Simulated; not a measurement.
**Al2H2 (singlet): correlated methods under varied settings**

What do other methods and options give for Al2H2 (singlet) at this geometry, and how long do they take?

Computed with an electronic-structure code, Gaussian basis. Level: the settings change from run to run.

9 further runs of the same task are left out: 2 that didn't finish, 7 set aside as unsound or not needed.

### Step 1. What is computed

The geometry is a PBE0/def2-TZVP stationary point (not a proven minimum).

4 atoms, charge 0, spin multiplicity 1.

Atoms are counted from 1 here; the program's logs count them from 0.

Bond lengths: Al1–Al2 2.634 Å, Al1–H3 1.617 Å, Al1–H4 1.823 Å, Al2–H4 1.894 Å. Angles: Al2–Al1–H3 148.7°, Al2–Al1–H4 46.0°, H3–Al1–H4 102.7°, Al1–Al2–H4 43.8°, Al1–H4–Al2 90.2°.

### Step 2. NEVPT4(SD)(2,5)/6-31G

The input, in.yaml:

```yaml
crystal:
  periodic: [false, false, false]
  atoms:
    - {symbol: Al, position_ang: [0.000000, 0.092491, 1.264725]}
    - {symbol: Al, position_ang: [0.000000, -0.019298, -1.366900]}
    - {symbol: H, position_ang: [0.000000, -0.688202, 2.680370]}
    - {symbol: H, position_ang: [0.000000, -1.271083, 0.054761]}
basis:
  gaussian: {orbitals: 6-31G}
correlation: {method: fic_nevpt4_sd, electrons: outside_noble_gas, active_space: {window: {electrons: 2, orbitals: 5}, states: [{multiplicity: 1, weights: [0.5, 1]}], root: 1}}
scf: {lower_state_search: off}
```

The run is started by

```console
dft run in.yaml --threads 1 --pin off --events-out ev --progress --plain --max-ram 2393MiB
```

The log of the run:

```text
Functional definition: HF
  name "HF"
  cite "Fock, Z. Phys. 61, 126 (1930) doi:10.1007/BF01340294"
  parent pbe
  exchange = exact_x
  correlation = 0
these checks for a lower state are left out or cut short: stability, starts, cluster_reference, orbital_swaps, neighbouring_geometries, increment
618 factors; integrals over basis functions are off by at most 1.7e-7 eV
mean field evaluation 1: about -13193.3801 eV, gradient 6.9e0 eV
mean field evaluation 2: about -13193.3828 eV, gradient 6.9e0 eV
mean field evaluation 4: about -13193.8425 eV, gradient 5.8e-1 eV
mean field evaluation 8: about -13193.8477 eV, gradient 7.3e-4 eV
mean field -13193.84768967 eV, -484.8649594843 hartree, gradient 3.8e-6 eV, S^2 0.000000; 0 other end points of the search recorded, 0 dependent functions left out
reference -13193.84768967 eV, -484.8649594843 hartree; 14, 14 occupied and 16, 16 virtual orbitals, 618 factors
state -13194.21473135 eV, -484.8784480170 hartree
state -13192.34536832 eV, -484.8097501928 hartree
state -13194.21473135 eV, -484.8784480170 hartree; corrected -13196.44120027 eV, -484.9602692408 hartree
state -13192.34536832 eV, -484.8097501928 hartree; corrected -13194.76337583 eV, -484.8986103298 hartree
Total energy: -13194.76337583 eV, -484.8986103298 hartree
Checks for a lower state left out: stability, starts, cluster_reference, orbital_swaps, neighbouring_geometries, increment
```

Run time: 1.1 s. Hardware: 1 thread of Arm Neoverse V1, shared host.

From the report: 13 determinants; active occupations (of the averaged states) 1.28, 0.65, 0.04, 0.02, 0.00.

### Step 3. MP2 on UHF/6-31G

The input, in.yaml:

```yaml
crystal:
  periodic: [false, false, false]
  atoms:
    - {symbol: Al, position_ang: [0.000000, 0.092491, 1.264725]}
    - {symbol: Al, position_ang: [0.000000, -0.019298, -1.366900]}
    - {symbol: H, position_ang: [0.000000, -0.688202, 2.680370]}
    - {symbol: H, position_ang: [0.000000, -1.271083, 0.054761]}
basis:
  gaussian: {orbitals: 6-31G, point_charges: [{charge: -0.50, position_ang: [2.613, -0.579, 0.185]}]}
magnetization: {spin_polarized: true, initial_magnetization: 0}
correlation: {method: mp2, electrons: all}
accuracy: high
output: {forces: true}
```

Launched as before.

The log of the run, shortened:

```text
Functional definition: HF
  name "HF"
  cite "Fock, Z. Phys. 61, 126 (1930) doi:10.1007/BF01340294"
  parent pbe
[...]
653 factors; integrals over basis functions are off by at most 3.7e-9 eV
[...]
mean field -13194.49322160 eV, -484.8886823452 hartree, gradient 3.4e-8 eV, S^2 0.000000; 6 other end points of the search recorded, 0 dependent functions left out
reference -13194.49322160 eV, -484.8886823452 hartree; 14, 14 occupied and 16, 16 virtual orbitals, 653 factors
second order -2.00664143 eV of doubles, -0.00000000 eV of singles
[...]
Total energy: -13196.49986304 eV, -484.9624250577 hartree
Atom 0 at     0.000000     0.092491     1.264725 Å, force     0.377037     0.076398     0.055271 eV/Å
Atom 1 at     0.000000    -0.019298    -1.366900 Å, force     0.265064     0.010344    -0.450698 eV/Å
Atom 2 at     0.000000    -0.688202     2.680370 Å, force     0.021270    -0.131802     0.390220 eV/Å
Atom 3 at     0.000000    -1.271083     0.054761 Å, force    -0.140337    -0.144888    -0.020471 eV/Å
Dipole moment:     0.316737    -0.053903     0.052027 e Å
```

Run time: 1.3 s. Hardware: 1 thread of Arm Neoverse V1, shared host.

From the report: ⟨S²⟩ of the determinant 0.000 (pure singlet: 0.00).

### Step 4. CASSCF(2,7)/6-31G

The input, in.yaml:

```yaml
crystal:
  periodic: [false, false, false]
  atoms:
    - {symbol: Al, position_ang: [0.000000, 0.092491, 1.264725]}
    - {symbol: Al, position_ang: [0.000000, -0.019298, -1.366900]}
    - {symbol: H, position_ang: [0.000000, -0.688202, 2.680370]}
    - {symbol: H, position_ang: [0.000000, -1.271083, 0.054761]}
basis:
  gaussian: {orbitals: 6-31G}
correlation: {active_space: {window: {electrons: 2, orbitals: 7}, states: [{multiplicity: 1, weights: [1, 1, 0.5, 0.5]}], root: 0}}
scf: {lower_state_search: light}
```

Launched as before.

The log of the run:

```text
Functional definition: HF
  name "HF"
  cite "Fock, Z. Phys. 61, 126 (1930) doi:10.1007/BF01340294"
  parent pbe
  exchange = exact_x
  correlation = 0
618 factors; integrals over basis functions are off by at most 1.7e-7 eV
mean field evaluation 1: about -13193.3801 eV, gradient 6.9e0 eV
mean field evaluation 2: about -13193.3828 eV, gradient 6.9e0 eV
mean field evaluation 4: about -13193.8425 eV, gradient 5.8e-1 eV
mean field evaluation 8: about -13193.8477 eV, gradient 7.3e-4 eV
mean field -13193.84768967 eV, -484.8649594843 hartree, gradient 3.8e-6 eV, S^2 0.000000; 0 other end points of the search recorded, 0 dependent functions left out
reference -13193.84768967 eV, -484.8649594843 hartree; 14, 14 occupied and 16, 16 virtual orbitals, 618 factors
state -13194.22134915 eV, -484.8786912170 hartree
state -13192.35705498 eV, -484.8101796696 hartree
state -13190.46732732 eV, -484.7407334591 hartree
state -13190.30176703 eV, -484.7346492309 hartree
Total energy: -13194.22134915 eV, -484.8786912170 hartree
```

Run time: 1.4 s. Hardware: 1 thread of Arm Neoverse V1, shared host.

From the report: 49 determinants; active occupations (of the averaged states) 1.09, 0.66, 0.17, 0.07, 0.00, 0.00, 0.00.

### Step 5. CCSD(T) on UHF/6-31G

Changes to in.yaml since step 4:

```diff
@@ -9,3 +9,4 @@
   gaussian: {orbitals: 6-31G}
-correlation: {active_space: {window: {electrons: 2, orbitals: 7}, states: [{multiplicity: 1, weights: [1, 1, 0.5, 0.5]}], root: 0}}
-scf: {lower_state_search: light}
+magnetization: {spin_polarized: true, initial_magnetization: 0}
+correlation: {method: ccsd_t, electrons: outside_noble_gas}
+accuracy: high
```

Same command.

The log of the run, shortened:

```text
Functional definition: HF
  name "HF"
  cite "Fock, Z. Phys. 61, 126 (1930) doi:10.1007/BF01340294"
  parent pbe
[...]
653 factors; integrals over basis functions are off by at most 3.7e-9 eV
[...]
mean field -13193.87676059 eV, -484.8660278209 hartree, gradient 2.0e-8 eV, S^2 0.308617; 12 other end points of the search recorded, 0 dependent functions left out
determinant -13193.87676059 eV, -484.8660278209 hartree, with singles and doubles -13196.47454625 eV, -484.9614946828 hartree
determinant -13192.77698925 eV, -484.8256119697 hartree, with singles and doubles -13195.35941400 eV, -484.9205143286 hartree
determinant -13191.33134079 eV, -484.7724853685 hartree, with singles and doubles -13194.18366505 eV, -484.8773063517 hartree
determinant -13190.66662002 eV, -484.7480573309 hartree, with singles and doubles -13193.57924837 eV, -484.8550944485 hartree
determinant -13193.84768969 eV, -484.8649594850 hartree, with singles and doubles -13196.49699787 eV, -484.9623197648 hartree
determinant -13193.87676059 eV, -484.8660278209 hartree, with singles and doubles -13196.49255747 eV, -484.9621565832 hartree
determinant -13193.84768969 eV, -484.8649594850 hartree, with singles and doubles -13196.49662868 eV, -484.9623061975 hartree
10 core orbitals not correlated: weight in the atoms' cores, before any rotation towards them, 1.000 or more for the frozen orbitals, at most 0.000 for the correlated occupied ones
reference -13193.84768969 eV, -484.8649594850 hartree; 4, 4 occupied and 16, 16 virtual orbitals, 653 factors
second order -1.83729060 eV of doubles, -0.00000000 eV of singles
cycle   1  -2.64893733 eV  change    1.7e-6 eV  update   3.2e-6
[...]
cycle  13  -2.64893489 eV  change  -3.0e-10 eV  update  7.6e-10
perturbative correction -0.06409321 eV, -0.0023553819 hartree
Total energy: -13196.56071779 eV, -484.9646614286 hartree
```

Wall time 2.3 s (1 thread of Arm Neoverse V1, shared host).

From the report: ⟨S²⟩ of the determinant 0.000 (pure singlet: 0.00); correlation -2.7130 eV; T1 0.019; largest double amplitude 0.11.

### Step 6. CCSD on RHF/6-31G

Changes to in.yaml since step 5:

```diff
@@ -9,4 +9,3 @@
   gaussian: {orbitals: 6-31G}
-magnetization: {spin_polarized: true, initial_magnetization: 0}
-correlation: {method: ccsd_t, electrons: outside_noble_gas}
-accuracy: high
+magnetization: {spin_polarized: false}
+correlation: {method: ccsd, electrons: outside_noble_gas, diis_vectors: 12}
```

The command is unchanged.

The log of the run, shortened:

```text
Functional definition: HF
  name "HF"
  cite "Fock, Z. Phys. 61, 126 (1930) doi:10.1007/BF01340294"
  parent pbe
[...]
340 factors; integrals over basis functions are off by at most 1.5e-4 eV
[...]
mean field -13193.84760678 eV, -484.8649564381 hartree, gradient 3.1e-6 eV, S^2 0.000000; 0 other end points of the search recorded, 0 dependent functions left out; unrestricted orbitals would lower it
10 core orbitals not correlated: weight in the atoms' cores, before any rotation towards them, 1.000 or more for the frozen orbitals, at most 0.000 for the correlated occupied ones
reference -13193.84760678 eV, -484.8649564381 hartree; 4, 4 occupied and 16, 16 virtual orbitals, 340 factors
second order -1.83725075 eV of doubles, -0.00000000 eV of singles
cycle   1  -2.33960804 eV  change   -5.0e-1 eV  update   8.4e-2
[...]
cycle  12  -2.64891961 eV  change    4.6e-6 eV  update   2.2e-6
Total energy: -13196.49652639 eV, -484.9623024381 hartree
```

Wall time 0.4 s (1 thread of Arm Neoverse V1, shared host).

From the report: correlation -2.6489 eV; T1 0.019; largest double amplitude 0.11.

### Step 7. CASCI(6,4)/6-31G

Changes to in.yaml since step 6:

```diff
@@ -9,3 +9,3 @@
   gaussian: {orbitals: 6-31G}
-magnetization: {spin_polarized: false}
-correlation: {method: ccsd, electrons: outside_noble_gas, diis_vectors: 12}
+correlation: {active_space: {window: {electrons: 6, orbitals: 4}, fixed_orbitals: true}}
+scf: {lower_state_search: light}
```

The command is unchanged.

The log of the run:

```text
Functional definition: HF
  name "HF"
  cite "Fock, Z. Phys. 61, 126 (1930) doi:10.1007/BF01340294"
  parent pbe
  exchange = exact_x
  correlation = 0
340 factors; integrals over basis functions are off by at most 1.5e-4 eV
mean field evaluation 1: about -13193.3803 eV, gradient 6.9e0 eV
mean field evaluation 2: about -13193.3828 eV, gradient 6.9e0 eV
mean field evaluation 4: about -13193.8423 eV, gradient 5.8e-1 eV
mean field evaluation 8: about -13193.8476 eV, gradient 6.9e-4 eV
mean field -13193.84760678 eV, -484.8649564381 hartree, gradient 3.1e-6 eV, S^2 0.000000; 0 other end points of the search recorded, 0 dependent functions left out
reference -13193.84760678 eV, -484.8649564381 hartree; 14, 14 occupied and 16, 16 virtual orbitals, 340 factors
state -13193.90893638 eV, -484.8672102594 hartree
Total energy: -13193.90893638 eV, -484.8672102594 hartree
```

Run time: 0.21 s. Hardware: 1 thread of Arm Neoverse V1, shared host.

From the report: 10 determinants; active occupations 2.00, 2.00, 1.99, 0.02.

### Step 8. MRCISD+Q(4,6)/6-31G

Changes to in.yaml since step 7:

```diff
@@ -9,3 +9,2 @@
   gaussian: {orbitals: 6-31G}
-correlation: {active_space: {window: {electrons: 6, orbitals: 4}, fixed_orbitals: true}}
-scf: {lower_state_search: light}
+correlation: {method: fic_mrcisd_q, electrons: outside_noble_gas, active_space: {window: {electrons: 4, orbitals: 6}}}
```

Launched as before.

The log of the run, shortened:

```text
Functional definition: HF
  name "HF"
  cite "Fock, Z. Phys. 61, 126 (1930) doi:10.1007/BF01340294"
  parent pbe
[...]
340 factors; integrals over basis functions are off by at most 1.5e-4 eV
[...]
mean field -13193.84760678 eV, -484.8649564381 hartree, gradient 3.1e-6 eV, S^2 0.000000; 0 other end points of the search recorded, 0 dependent functions left out; unrestricted orbitals would lower it
reference -13193.84760678 eV, -484.8649564381 hartree; 14, 14 occupied and 16, 16 virtual orbitals, 340 factors
state -13195.00059753 eV, -484.9073280666 hartree
contracted CI cycle   1: correlation 0.00000000 eV, 0.0000000000 hartree, residual 6.72e0 eV
contracted CI cycle   2: correlation -1.32027241 eV, -0.0485191163 hartree, residual 1.95e0 eV
contracted CI cycle   3: correlation -1.44967744 eV, -0.0532746633 hartree, residual 9.30e-1 eV
contracted CI cycle   4: correlation -1.47595169 eV, -0.0542402243 hartree, residual 4.43e-1 eV
[...]
contracted CI cycle   5: correlation -1.58840017 eV, -0.0583726298 hartree, residual 8.11e-2 eV
contracted CI cycle   6: correlation -1.58861046 eV, -0.0583803578 hartree, residual 2.87e-2 eV
contracted CI cycle   7: correlation -1.58863664 eV, -0.0583813197 hartree, residual 9.38e-3 eV
contracted CI cycle   8: correlation -1.58863955 eV, -0.0583814267 hartree, residual 3.24e-3 eV
contracted CI cycle   9: correlation -1.58863988 eV, -0.0583814389 hartree, residual 1.17e-3 eV
state -13194.90203241 eV, -484.9037058651 hartree; corrected -13196.58507514 eV, -484.9655565448 hartree
state -13194.90203241 eV, -484.9037058651 hartree; corrected -13196.58507514 eV, -484.9655565448 hartree
the orbitals are reached from a further start. From the first start the search ends at -13195.00056368 eV, -484.9073268227 hartree
WARN: the results are in doubt because another end's mean lies 0.099 eV lower, and its corrected mean 0.001 eV higher
Total energy: -13196.58507514 eV, -484.9655565448 hartree
In doubt: another end's mean lies 0.099 eV lower, and its corrected mean 0.001 eV higher
```

It took 2.1 s on 1 thread of Arm Neoverse V1, shared host.

From the report: 113 determinants; active occupations 1.94, 1.90, 0.07, 0.05, 0.03, 0.02. The program marks this result as in doubt; its last lines say why.

### Step 9. CCSDT(Q) on RHF/6-31G

Changes to in.yaml since step 8:

```diff
@@ -9,2 +9,4 @@
   gaussian: {orbitals: 6-31G}
-correlation: {method: fic_mrcisd_q, electrons: outside_noble_gas, active_space: {window: {electrons: 4, orbitals: 6}}}
+magnetization: {spin_polarized: false}
+correlation: {method: ccsdt_q, electrons: valence}
+output: {forces: true}
```

The command is unchanged.

The log of the run, shortened:

```text
Functional definition: HF
  name "HF"
  cite "Fock, Z. Phys. 61, 126 (1930) doi:10.1007/BF01340294"
  parent pbe
[...]
618 factors; integrals over basis functions are off by at most 1.7e-7 eV
[...]
mean field -13193.84768967 eV, -484.8649594843 hartree, gradient 3.8e-6 eV, S^2 0.000000; 0 other end points of the search recorded, 0 dependent functions left out; unrestricted orbitals would lower it
10 core orbitals not correlated: weight in the atoms' cores, before any rotation towards them, 1.000 or more for the frozen orbitals, at most 0.000 for the correlated occupied ones
reference -13193.84768967 eV, -484.8649594843 hartree; 4, 4 occupied and 16, 16 virtual orbitals, 618 factors
second order -1.83729060 eV of doubles, -0.00000000 eV of singles
cycle   1  -2.33962886 eV  change   -5.0e-1 eV  update   8.8e-2
[...]
cycle  17  -2.73635240 eV  change    2.2e-7 eV  update   3.5e-7
perturbative correction -0.00501103 eV, -0.0001841521 hartree
[...]
Total energy: -13196.58905311 eV, -484.9657027323 hartree
Atom 0 at     0.000000     0.092491     1.264725 Å, force    -0.000000     0.375671     0.339913 eV/Å
Atom 1 at     0.000000    -0.019298    -1.366900 Å, force    -0.000000     0.162931    -0.866213 eV/Å
Atom 2 at     0.000000    -0.688202     2.680370 Å, force     0.000000    -0.213693     0.484930 eV/Å
Atom 3 at     0.000000    -1.271083     0.054761 Å, force    -0.000000    -0.324908     0.041370 eV/Å
Dipole moment:     0.000000     0.011926    -0.045811 e Å
```

Wall time 2.6 s (1 thread of Arm Neoverse V1, shared host).

From the report: correlation -2.7414 eV; T1 0.020; largest double amplitude 0.11.

### Step 10. NEVPT2(4,7)/STO-3G

Changes to in.yaml since step 9:

```diff
@@ -8,5 +8,3 @@
 basis:
-  gaussian: {orbitals: 6-31G}
-magnetization: {spin_polarized: false}
-correlation: {method: ccsdt_q, electrons: valence}
-output: {forces: true}
+  gaussian: {orbitals: STO-3G}
+correlation: {method: sc_nevpt2, electrons: outside_noble_gas, active_space: {window: {electrons: 4, orbitals: 7}}}
```

The command is unchanged.

The log of the run:

```text
Functional definition: HF
  name "HF"
  cite "Fock, Z. Phys. 61, 126 (1930) doi:10.1007/BF01340294"
  parent pbe
  exchange = exact_x
  correlation = 0
210 factors; integrals over basis functions are off by at most 1.1e-4 eV
mean field evaluation 1: about -13033.1769 eV, gradient 1.4e1 eV
mean field evaluation 2: about -13033.1952 eV, gradient 1.3e1 eV
mean field evaluation 4: about -13034.4843 eV, gradient 7.6e-1 eV
mean field evaluation 8: about -13034.4892 eV, gradient 1.9e-6 eV
mean field evaluation 16: about -13025.2334 eV, gradient 1.7e-3 eV
mean field evaluation 32: about -13034.4889 eV, gradient 1.7e-1 eV
mean field -13034.48923766 eV, -479.0086443897 hartree, gradient 9.6e-7 eV, S^2 0.000000; 3 other end points of the search recorded, 0 dependent functions left out
reference -13034.48923766 eV, -479.0086443897 hartree; 14, 14 occupied and 6, 6 virtual orbitals, 210 factors
state -13035.83842553 eV, -479.0582261298 hartree
state -13035.83842553 eV, -479.0582261298 hartree; corrected -13036.57942136 eV, -479.0854572239 hartree
Total energy: -13036.57942136 eV, -479.0854572239 hartree
```

Run time: 0.97 s. Hardware: 1 thread of Arm Neoverse V1, shared host.

From the report: 221 determinants; active occupations 1.94, 1.92, 0.05, 0.05, 0.03, 0.02, 0.01.

### Step 11. The runs in one table

Where basis and cores are those of an earlier FCI/6-31G run (-13196.5910 eV), and the state is the same kind, the miss against it is given. † marks a result that the program doubts.

```
                                               level         correlated  functions  energy (eV)  from FCI (meV)    time
NEVPT4(SD)(2,5)/6-31G (excited root 1 of an average)  outside noble gas         30  -13194.7634                   1.1 s
            MP2 on UHF/6-31G (beside a point charge)                all         30  -13196.4999                   1.3 s
       CASSCF(2,7)/6-31G (lowest root of an average)                            30  -13194.2213                   1.4 s
                                CCSD(T) on UHF/6-31G  outside noble gas         30  -13196.5607            30.2   2.3 s
                                   CCSD on RHF/6-31G  outside noble gas         30  -13196.4965            94.4   0.4 s
                                    CASCI(6,4)/6-31G                            30  -13193.9089          2682.0  0.21 s
                               MRCISD+Q(4,6)/6-31G †  outside noble gas         30  -13196.5851             5.9   2.1 s
                               CCSDT(Q) on RHF/6-31G            valence         30  -13196.5891             1.9   2.6 s
                                  NEVPT2(4,7)/STO-3G  outside noble gas         20  -13036.5794                  0.97 s
```

### Step 12. What came out

| quantity | value |
| --- | --- |
| runs | 9 |
| quickest | CASCI(6,4)/6-31G, 0.21 s |
| slowest | CCSDT(Q) on RHF/6-31G, 2.6 s |

Total energies in different bases, with other cores or another treatment of relativity can't be set against each other. CCSDT(Q) on RHF/6-31G took 12 times as long as CASCI(6,4)/6-31G; the jobs differ in more than the method. Among the correlated runs with a miss given, it spans +2 to +94 meV. Hartree-Fock, CASSCF and CASCI lack dynamic correlation by design.
